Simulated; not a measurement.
Nb$_{3}$Sn (A15 (Cr3Si type)): measured values beside static-lattice DFT from the program (plane waves, PAW), each functional on its own relaxed cell.

Basis and source of the measured values:
- a, V: temperature not stated; as given in arXiv:2406.00817
- B₀: 0 K or low temperature; 4 K; as given in Z. W. Lu, Barry M. Klein, Physical Review Letters (1997), arXiv:cond-mat/9704251
- K_Hill, C44: room temperature; 300 K; as given in Z. W. Lu, Barry M. Klein, Physical Review Letters (1997), arXiv:cond-mat/9704251
- ΔH_f: room temperature; 298 K; as given in Amanda Wang, Ryan Kingsbury, Matthew McDermott et al., Scientific Reports (2021), doi:10.1038/s41598-021-94550-5

```tsv
quantity	measured	PBE
a (Å)	5.289	…
V (Å³/atom)	18.49	…
B₀ (GPa)	165	…
K_Hill (GPa)	160	…
C44 (GPa)	39.6	…
ΔH_f (eV/atom)	-0.16	…
```

Question: Some entries are withheld; supply them.

Answer: 
- a (Å), PBE: 5.319
- V (Å³/atom), PBE: 18.81
- B₀ (GPa), PBE: 162
- K_Hill (GPa), PBE: 162
- C44 (GPa), PBE: 28.0
- ΔH_f (eV/atom), PBE: -0.17

Where the basis is not the static lattice, differences also hold thermal and zero-point effects, which the calculations leave out.

The cell was relaxed under the symmetry of its start. Rows with no word on spin ran without spin polarisation. Spin–orbit coupling is left out wherever it is not named.

Potentials: the later of the program's two PAW sets.

The program is a plane-wave DFT code.

Formation energies count from the lowest solids of the elements computed at the same level, not from gases.
